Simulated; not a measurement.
**NH3− (doublet): correlated methods under varied settings at a displaced geometry (v1)**

Aim: run NH3− (doublet) at one geometry under a spread of methods and options, and see what each costs and gives.

The runs use an electronic-structure code, Gaussian basis; the settings change from run to run.

26 further runs of the same task are left out: 7 for a known fault of the program, 9 that didn't finish, 10 set aside as unsound or not needed. Runs told in other sessions of the task aren't counted.

**1. The system**

The geometry is a PBE0/def2-TZVPD stationary point (not a proven minimum) with its atoms shifted at random (size 0.040 Å).

4 atoms, charge -1, spin multiplicity 2.

Atoms are counted from 1 here; the program's logs count them from 0.

Bond lengths: N1–H2 1.018 Å, N1–H3 1.016 Å, N1–H4 1.058 Å. Angles: H2–N1–H3 105.5°, H2–N1–H4 107.9°, H3–N1–H4 109.5°.

**2. HF (UHF)/aug-cc-pVDZ**

in.yaml reads:

```yaml
crystal:
  periodic: [false, false, false]
  atoms:
    - {symbol: N, position_ang: [0.002539, 0.002146, -0.066153]}
    - {symbol: H, position_ang: [0.930848, -0.019141, 0.351398]}
    - {symbol: H, position_ang: [-0.440643, 0.840205, 0.298240]}
    - {symbol: H, position_ang: [-0.525494, -0.850888, 0.269651]}
basis:
  gaussian: {orbitals: aug-cc-pVDZ}
total_charge: -1
magnetization: {spin_polarized: true, initial_magnetization: 1}
hamiltonian: {xc: hf, pseudopotentials: {relativity: none}}
output: {forces: true, orbitals: {seedname: orbitals}}
```

Run with:

```console
> dft run in.yaml --threads 1 --pin off --events-out ev --progress --plain --max-ram 2393MiB
```

Output:

```text
Functional definition: HF
  name "HF"
  cite "Fock, Z. Phys. 61, 126 (1930) doi:10.1007/BF01340294"
  parent pbe
  exchange = exact_x
  correlation = 0
479 factors; integrals over basis functions are off by at most 8.0e-4 eV
mean field evaluation 1: about -1526.8562 eV, gradient 1.4e1 eV
mean field evaluation 2: about -1526.8563 eV, gradient 1.4e1 eV
mean field evaluation 4: about -1528.3468 eV, gradient 1.7e0 eV
mean field evaluation 8: about -1528.3917 eV, gradient 4.5e-3 eV
mean field evaluation 16: about -1528.3917 eV, gradient 1.0e-5 eV
mean field evaluation 32: about -1528.0628 eV, gradient 1.7e0 eV
mean field evaluation 64: about -1528.2204 eV, gradient 8.1e-1 eV
mean field evaluation 96: about -1528.3883 eV, gradient 3.0e-1 eV
mean field -1528.39173601 eV, -56.1673603172 hartree, gradient 1.2e-5 eV, S^2 0.750525; 2 other end points of the search recorded, 0 dependent functions left out
the calculation of the forces begins
reference -1528.39173601 eV, -56.1673603172 hartree; 6, 5 occupied and 44, 45 virtual orbitals, 479 factors
Total energy: -1528.39173601 eV, -56.1673603172 hartree
Atom 0 at     0.002539     0.002146    -0.066153 Å, force    -0.487886    -1.154825     0.608426 eV/Å
Atom 1 at     0.930848    -0.019141     0.351398 Å, force    -0.502732    -0.179656    -0.135613 eV/Å
Atom 2 at    -0.440643     0.840205     0.298240 Å, force    -0.048352    -0.526457    -0.028476 eV/Å
Atom 3 at    -0.525494    -0.850888     0.269651 Å, force     1.038969     1.860937    -0.444337 eV/Å
Dipole moment:    -0.012638     0.001072    -0.165180 e Å
```

It took 0.79 s on 1 thread of Intel Xeon at 2.80GHz, shared host.

From the report: ⟨S²⟩ of the determinant 0.751 (pure doublet: 0.75).

**3. CISD/def2-mTZVP**

in.yaml reads:

```yaml
crystal:
  periodic: [false, false, false]
  atoms:
    - {symbol: N, position_ang: [0.002539, 0.002146, -0.066153]}
    - {symbol: H, position_ang: [0.930848, -0.019141, 0.351398]}
    - {symbol: H, position_ang: [-0.440643, 0.840205, 0.298240]}
    - {symbol: H, position_ang: [-0.525494, -0.850888, 0.269651]}
basis:
  gaussian: {orbitals: def2-mTZVP}
total_charge: -1
magnetization: {spin_polarized: false, initial_magnetization: 1}
correlation: {active_space: {ras: {orbitals: [4, 1, 22], electrons: 9, max_holes: 2, max_particles: 2}, fixed_orbitals: true}}
scf: {lower_state_search: full}
```

Same command.

Output, shortened:

```text
Functional definition: HF
  name "HF"
  cite "Fock, Z. Phys. 61, 126 (1930) doi:10.1007/BF01340294"
  parent pbe
[...]
264 factors; integrals over basis functions are off by at most 1.0e-3 eV
[...]
a density is far from that of the atoms, so the factors are made again for it
280 factors; integrals over basis functions are off by at most 4.9e-4 eV
[...]
mean field -1526.03172149 eV, -56.0806313832 hartree, gradient 2.8e-6 eV, S^2 0.750000; 4 other end points of the search recorded, 0 dependent functions left out
reference -1526.03172149 eV, -56.0806313832 hartree; 6, 5 occupied and 22, 23 virtual orbitals, 280 factors
state -1531.48584517 eV, -56.2810667316 hartree
Total energy: -1531.48584517 eV, -56.2810667316 hartree
```

Wall time 0.85 s (1 thread of Intel Xeon at 2.80GHz, shared host).

From the report: 20,751 determinants.

**4. MP2 on UHF/aug-cc-pVDZ**

in.yaml reads:

```yaml
crystal:
  periodic: [false, false, false]
  atoms:
    - {symbol: N, position_ang: [0.002539, 0.002146, -0.066153]}
    - {symbol: H, position_ang: [0.930848, -0.019141, 0.351398]}
    - {symbol: H, position_ang: [-0.440643, 0.840205, 0.298240]}
    - {symbol: H, position_ang: [-0.525494, -0.850888, 0.269651]}
basis:
  gaussian: {orbitals: aug-cc-pVDZ}
total_charge: -1
magnetization: {spin_polarized: true, initial_magnetization: 1}
correlation: {method: mp2, electrons: valence}
output: {forces: true}
```

Launched as before.

Output, shortened:

```text
Functional definition: HF
  name "HF"
  cite "Fock, Z. Phys. 61, 126 (1930) doi:10.1007/BF01340294"
  parent pbe
[...]
479 factors; integrals over basis functions are off by at most 8.0e-4 eV
[...]
mean field -1528.39173601 eV, -56.1673603172 hartree, gradient 4.7e-6 eV, S^2 0.750525; 8 other end points of the search recorded, 0 dependent functions left out
1 core orbitals not correlated: weight in the atoms' cores, before any rotation towards them, 1.000 or more for the frozen orbitals, at most 0.000 for the correlated occupied ones
reference -1528.39173601 eV, -56.1673603172 hartree; 5, 4 occupied and 44, 45 virtual orbitals, 479 factors
second order -5.64846679 eV of doubles, -0.00000000 eV of singles
[...]
Total energy: -1534.04020280 eV, -56.3749376430 hartree
Atom 0 at     0.002539     0.002146    -0.066153 Å, force    -0.494120    -1.171728    -0.337844 eV/Å
Atom 1 at     0.930848    -0.019141     0.351398 Å, force     0.248417    -0.181722     0.226119 eV/Å
Atom 2 at    -0.440643     0.840205     0.298240 Å, force    -0.386905     0.167195     0.285919 eV/Å
Atom 3 at    -0.525494    -0.850888     0.269651 Å, force     0.632608     1.186256    -0.174194 eV/Å
Dipole moment:     0.003953     0.016148    -0.151044 e Å
```

Run time: 0.94 s. Hardware: 1 thread of Intel Xeon at 2.80GHz, shared host.

From the report: ⟨S²⟩ of the determinant 0.751 (pure doublet: 0.75).

**5. CCSD(T) on ROHF/6-31G**

Edit in.yaml of step 4 so:

```diff
@@ -8,6 +8,6 @@
 basis:
-  gaussian: {orbitals: aug-cc-pVDZ}
+  gaussian: {orbitals: 6-31G}
 total_charge: -1
-magnetization: {spin_polarized: true, initial_magnetization: 1}
-correlation: {method: mp2, electrons: valence}
+magnetization: {spin_polarized: false, initial_magnetization: 1}
+correlation: {method: ccsd_t, electrons: outside_noble_gas}
 output: {forces: true}
```

Launched as before.

Output, shortened:

```text
Functional definition: HF
  name "HF"
  cite "Fock, Z. Phys. 61, 126 (1930) doi:10.1007/BF01340294"
  parent pbe
[...]
228 factors; integrals over basis functions are off by at most 2.9e-4 eV
[...]
a density is far from that of the atoms, so the factors are made again for it
247 factors; integrals over basis functions are off by at most 4.0e-5 eV
[...]
mean field -1522.61039001 eV, -55.9548997706 hartree, gradient 3.7e-6 eV, S^2 0.750000; 2 other end points of the search recorded, 0 dependent functions left out
determinant -1522.61039001 eV, -55.9548997706 hartree, with singles and doubles -1526.42548963 eV, -56.0951020955 hartree
determinant -1519.84631318 eV, -55.8533218205 hartree, with singles and doubles -1523.62338197 eV, -55.9921265382 hartree
1 core orbitals not correlated: weight in the atoms' cores, before any rotation towards them, 1.000 or more for the frozen orbitals, at most 0.000 for the correlated occupied ones
reference -1522.61039001 eV, -55.9548997706 hartree; 5, 4 occupied and 9, 10 virtual orbitals, 247 factors
second order -3.45140519 eV of doubles, -0.03380923 eV of singles
cycle   1  -3.81517868 eV  change   -7.9e-5 eV  update   2.9e-4
[...]
cycle   7  -3.81515681 eV  change    8.5e-7 eV  update   4.4e-7
perturbative correction -0.06167751 eV, -0.0022666066 hartree
[...]
Total energy: -1526.48722433 eV, -56.0973708038 hartree
Atom 0 at     0.002539     0.002146    -0.066153 Å, force    -0.200394    -0.782499    -2.740289 eV/Å
Atom 1 at     0.930848    -0.019141     0.351398 Å, force     2.222661    -0.169035     1.079213 eV/Å
Atom 2 at    -0.440643     0.840205     0.298240 Å, force    -1.281603     2.001118     1.032519 eV/Å
Atom 3 at    -0.525494    -0.850888     0.269651 Å, force    -0.740664    -1.049585     0.628557 eV/Å
Dipole moment:     0.018808     0.043440     0.086060 e Å
```

Run time: 0.66 s. Hardware: 1 thread of Intel Xeon at 2.80GHz, shared host.

From the report: correlation -3.8768 eV; T1 0.012; largest double amplitude 0.06.

**6. BCCD(T) on ROHF/aug-cc-pVDZ**

Edit in.yaml of step 5 so:

```diff
@@ -8,6 +8,6 @@
 basis:
-  gaussian: {orbitals: 6-31G}
+  gaussian: {orbitals: aug-cc-pVDZ}
 total_charge: -1
 magnetization: {spin_polarized: false, initial_magnetization: 1}
-correlation: {method: ccsd_t, electrons: outside_noble_gas}
+correlation: {method: bccd_t, electrons: all}
 output: {forces: true}
```

The command is unchanged.

Output, shortened:

```text
Functional definition: HF
  name "HF"
  cite "Fock, Z. Phys. 61, 126 (1930) doi:10.1007/BF01340294"
  parent pbe
[...]
479 factors; integrals over basis functions are off by at most 8.0e-4 eV
[...]
mean field -1528.38891131 eV, -56.1672565115 hartree, gradient 2.0e-6 eV, S^2 0.750000; 12 other end points of the search recorded, 0 dependent functions left out
[...]
determinant -1528.38891131 eV, -56.1672565115 hartree, with singles and doubles -1534.52669994 eV, -56.3928160833 hartree
determinant -1527.73990676 eV, -56.1434060341 hartree, with singles and doubles -1533.76250442 eV, -56.3647324160 hartree
determinant -1527.72253852 eV, -56.1427677630 hartree, with singles and doubles -1533.74233885 eV, -56.3639913450 hartree
determinant -1525.26444022 eV, -56.0524343168 hartree, with singles and doubles -1531.39844393 eV, -56.2778547953 hartree
reference -1528.38891131 eV, -56.1672565115 hartree; 6, 5 occupied and 44, 45 virtual orbitals, 479 factors
second order -5.72272205 eV of doubles, -0.00170143 eV of singles
cycle   1  -6.11769792 eV  change   -1.8e-1 eV  update   2.3e-2
[...]
cycle  14  -6.12800558 eV  change    8.7e-8 eV  update   1.5e-7
perturbative correction -0.18915847 eV, -0.0069514454 hartree
[...]
Total energy: -1534.70607535 eV, -56.3994080081 hartree
Atom 0 at     0.002539     0.002146    -0.066153 Å, force    -0.476406    -1.148967    -0.477128 eV/Å
Atom 1 at     0.930848    -0.019141     0.351398 Å, force     0.330973    -0.184195     0.273839 eV/Å
Atom 2 at    -0.440643     0.840205     0.298240 Å, force    -0.427772     0.240848     0.329313 eV/Å
Atom 3 at    -0.525494    -0.850888     0.269651 Å, force     0.573205     1.092314    -0.126023 eV/Å
Dipole moment:    -0.002686     0.007301    -0.150384 e Å
```

Wall time 11 s (1 thread of Intel Xeon at 2.80GHz, shared host); peak memory 0.3 GiB.

From the report: correlation -6.3172 eV; largest double amplitude 0.03.

**7. All runs side by side**

Where basis and cores are those of an earlier UCCSDT(Q)/aug-cc-pVDZ run (-1534.6597 eV), and the records show the same count of frozen orbitals and kind of state, the miss against it is given; a blank cell means that this couldn't be shown.

```csv
level,correlated,functions,energy (eV),from UCCSDT(Q) (meV),time
HF (UHF)/aug-cc-pVDZ,,50,-1528.3917,,0.79 s
CISD/def2-mTZVP,outside noble gas,28,-1531.4858,,0.85 s
MP2 on UHF/aug-cc-pVDZ,valence,50,-1534.0402,619.5,0.94 s
CCSD(T) on ROHF/6-31G,outside noble gas,15,-1526.4872,,0.66 s
BCCD(T) on ROHF/aug-cc-pVDZ,all,50,-1534.7061,,11 s
```

**8. Results**

| quantity | value |
| --- | --- |
| runs | 5 |
| quickest | CCSD(T) on ROHF/6-31G, 0.66 s |
| slowest | BCCD(T) on ROHF/aug-cc-pVDZ, 11 s |

In words: Total energies in different bases, with other cores or another treatment of relativity can't be set against each other. BCCD(T) on ROHF/aug-cc-pVDZ took 16 times as long as CCSD(T) on ROHF/6-31G; the jobs differ in more than the method.

The anion's highest level is positive in at least one run, so there the basis alone may hold the extra electron.
